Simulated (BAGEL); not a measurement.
**NH3 (ammonia): PBE0/def2-TZVPPD (density fitting with cc-pvqz-jkfit)**

Aim: the energy change on altering one bond length of NH3 (ammonia) at PBE0/def2-TZVPPD (density fitting with cc-pvqz-jkfit), from 2 runs. 

The calculation is run with BAGEL 1.2.2.

4 further runs of the same task are left out: 4 set aside as unsound or not needed.

**What was measured.**

From NIST CCCBDB, for the gas: dipole moment 1.47 D.

The runs below are set against these values where they give the same quantity.

### Step 1. Starting point

NH3 has 4 atoms, charge 0, and is taken as a singlet. SMILES: `N`. The coordinates come from a PBE0-D4/def2-TZVP relaxation.

Bond lengths: N1–H2 1.013 Å, N1–H3 1.013 Å, N1–H4 1.013 Å. Angles: H2–N1–H3 107.1°, H2–N1–H4 107.1°, H3–N1–H4 107.1°.

### Step 2. A single-point energy at PBE0/def2-TZVPPD (density fitting with cc-pvqz-jkfit)

calc.json

```json
{ "bagel": [

{
  "title": "molecule",
  "basis": "def2-tzvppd.json",
  "df_basis": "cc-pvqz-jkfit",
  "angstrom": true,
  "geometry": [
    { "atom": "N", "xyz": [      -0.069910,       0.249470,       0.110930 ] },
    { "atom": "H", "xyz": [       0.490470,      -0.301820,       0.749180 ] },
    { "atom": "H", "xyz": [      -0.887480,      -0.301940,      -0.118910 ] },
    { "atom": "H", "xyz": [       0.466920,       0.354280,      -0.741200 ] }
  ]
},

{ "title": "ks", "xc_func": "pbe0" },

{ "title": "print", "file": "orbitals.molden", "orbitals": true }

]}
```

The basis set def2-TZVPPD is read from a file made from the Basis Set Exchange's data (not shown).

Launch:

```console
$ BAGEL_NUM_THREADS=1 BAGEL calc.json > calc.out
```

The program printed:

```text
* using 1 threads per process

  ===============================================================
  ===============================================================

  *** Geometry ***

  { "atom" : "N", "xyz" : [     -0.132111,      0.471430,      0.209627 ] },
  { "atom" : "H", "xyz" : [      0.926854,     -0.570357,      1.415745 ] },
  { "atom" : "H", "xyz" : [     -1.677094,     -0.570584,     -0.224707 ] },
  { "atom" : "H", "xyz" : [      0.882351,      0.669492,     -1.400665 ] },

  Number of auxiliary basis functions:      259

  Since a DF basis is specified, we compute 2- and 3-index integrals:
    o Being stored without compression. Storage requirement is 0.016 GB

  Number of basis functions:       88
  Number of electrons      :       10

    * METHOD: MOLECULE                             0.07

  *** Kohn-Sham DFT ***

    * Removing 4956 points whose weight is below 1.00e-10
    * Grid points: 54668

  === Nuclear Repulsion ===
    11.9495390114

       - DIIS with orbital gradients will be used.

  === KS iteration (pbe0 / def2-tzvppd.json) ===
      0        -44.00519599          0.18032520           0.10
      1        -48.01893907          0.16360897           0.11
      2        -50.94484560          0.15590824           0.10
      3        -56.44631939          0.02178773           0.11
      4        -56.48662631          0.01564911           0.11
      5        -56.51081342          0.00731300           0.11
      6        -56.51667852          0.00217333           0.11
      7        -56.51725476          0.00017505           0.10
      8        -56.51725839          0.00000729           0.10
      9        -56.51725840          0.00000094           0.10
     10        -56.51725840          0.00000005           0.10
     11        -56.51725840          0.00000001           0.11
    * SCF iteration converged.

    * Permanent dipole moment:
           (   -0.147114,     0.524994,     0.233442) a.u.

    * METHOD: KS                                   1.47

    * METHOD: PRINT                                0.02

  ===============================================================
```

Run time: 1.7 s. Hardware: 1 thread of Arm Neoverse V1, shared host; peak memory 0.24 GiB.

### Step 3. The distorted shape, same level

job.json

```json
{ "bagel": [

{
  "title": "molecule",
  "basis": "def2-tzvppd.json",
  "df_basis": "cc-pvqz-jkfit",
  "angstrom": true,
  "geometry": [
    { "atom": "N", "xyz": [      -0.338349,       0.197060,       0.537033 ] },
    { "atom": "H", "xyz": [       0.222031,      -0.354230,       1.175283 ] },
    { "atom": "H", "xyz": [      -1.155919,      -0.354350,       0.307193 ] },
    { "atom": "H", "xyz": [       0.466920,       0.354280,      -0.741200 ] }
  ]
},

{ "title": "ks", "xc_func": "pbe0" },

{ "title": "print", "file": "orbitals.molden", "orbitals": true }

]}
```

The basis set def2-TZVPPD is read from a file made from the Basis Set Exchange's data (not shown).

Launch:

```console
$ BAGEL_NUM_THREADS=1 BAGEL job.json > job.out
```

The program printed:

```text
* using 1 threads per process

  ===============================================================
  ===============================================================

  *** Geometry ***

  { "atom" : "N", "xyz" : [     -0.639387,      0.372389,      1.014845 ] },
  { "atom" : "H", "xyz" : [      0.419578,     -0.669398,      2.220963 ] },
  { "atom" : "H", "xyz" : [     -2.184370,     -0.669624,      0.580511 ] },
  { "atom" : "H", "xyz" : [      0.882351,      0.669492,     -1.400665 ] },

  Number of auxiliary basis functions:      259

  Since a DF basis is specified, we compute 2- and 3-index integrals:
    o Being stored without compression. Storage requirement is 0.016 GB

  Number of basis functions:       88
  Number of electrons      :       10

    * METHOD: MOLECULE                             0.07

  *** Kohn-Sham DFT ***

    * Removing 4296 points whose weight is below 1.00e-10
    * Grid points: 55328

  === Nuclear Repulsion ===
    10.5944755536

       - DIIS with orbital gradients will be used.

  === KS iteration (pbe0 / def2-tzvppd.json) ===
      0        -43.73884184          0.16568190           0.11
      1        -47.44667909          0.13699147           0.11
      2        -50.24764957          0.14631231           0.11
      3        -56.08957678          0.04142252           0.11
      4        -56.27487226          0.03239533           0.11
      5        -56.31400149          0.02833604           0.11
      6        -56.38004341          0.01886717           0.11
      7        -56.42998044          0.00282404           0.11
      8        -56.43108891          0.00015140           0.11
      9        -56.43109208          0.00002649           0.11
     10        -56.43109217          0.00000728           0.11
     11        -56.43109218          0.00000141           0.11
     12        -56.43109218          0.00000028           0.11
     13        -56.43109218          0.00000030           0.11
     14        -56.43109218          0.00000003           0.11
     15        -56.43109218          0.00000000           0.11
    * SCF iteration converged.

    * Permanent dipole moment:
           (   -0.123448,     0.502732,     0.195876) a.u.

    * METHOD: KS                                   1.96

    * METHOD: PRINT                                0.02

  ===============================================================
```

It took 2.2 s on 1 thread of Arm Neoverse V1, shared host; peak memory 0.24 GiB.

### Step 4. Results

At PBE0/def2-TZVPPD (density fitting with cc-pvqz-jkfit):

```
                                                         quantity         value
                                        first shape: total energy  -56.51726 Eh
                                       first shape: dipole moment        1.51 D
                                         first shape: HOMO energy      -7.69 eV
                                         first shape: LUMO energy       0.35 eV
                                       first shape: HOMO–LUMO gap       8.05 eV
                                    distorted shape: total energy  -56.43109 Eh
                                   distorted shape: dipole moment        1.41 D
                                     distorted shape: HOMO energy      -7.68 eV
                                     distorted shape: LUMO energy      -1.18 eV
                                   distorted shape: HOMO–LUMO gap       6.50 eV
energy change with the N1–H4 bond stretched from 1.013 to 1.519 Å      2.345 eV
```

**Reading.** With the N1–H4 bond stretched from 1.013 to 1.519 Å the energy rises by 2.34 eV (54 kcal/mol). Experiment gives 1.47 D for the dipole moment (NIST CCCBDB), so the computed value is 0.04 D (2.6 %) too high.
